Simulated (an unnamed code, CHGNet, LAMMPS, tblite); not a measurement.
**Zinc-blende CdTe, equilibrium lattice constant a**

Reference value: 6.48 Å (measured, room temperature, no zero-point or thermal correction; as tabulated in Lucero et al. (2012), arXiv:1111.4515).

```csv
level (code),value (Å),difference (%)
BOP CdTe.bop.table (LAMMPS),6.829,+5.39
IPEA1-xTB (tblite),6.464,-0.25
CHGNet 0.3.0 (CHGNet),6.635,+2.39
LDA (unnamed code),6.409,-1.10
PBE (unnamed code),6.618,+2.13
PBEsol (unnamed code),6.489,+0.14
PBE-D3(BJ) (unnamed code),6.517,+0.57
r²SCAN (unnamed code),6.558,+1.20
PBE0 (unnamed code),6.557,+1.19
```

Leaving aside BOP CdTe.bop.table, IPEA1-xTB, which can be fitted to such values or carry a doubt: The reference is not for a static lattice or low temperature, so close values are not ranked against it. Off by more than 1.25 % (a bound picked here): CHGNet 0.3.0 (+2.39 %), PBE (+2.13 %).

The measured value isn't corrected to a static lattice, so vibrations enter the comparison. A static lattice is as a rule a little smaller than the measured one.  IPEA1-xTB: this parameter set was refitted to ionisation energies, not structures. IPEA1-xTB: the run uses a supercell at the zone centre in place of a k mesh. Cutoffs and k meshes differ between the levels. The unnamed code's density-functional and Hartree–Fock values are scalar-relativistic unless marked +SOC, with PAW data made under PBE.

Empirical potentials (BOP CdTe.bop.table) are fitted to chosen data, which need not cover the solid at hand: agreement can be built in, and what lay outside the fit can be far off. Machine-learned potentials (CHGNet 0.3.0) are trained on DFT data, which may include these solids.

Differences are worked out from the printed values.

The unnamed code is a program for electronic structure.
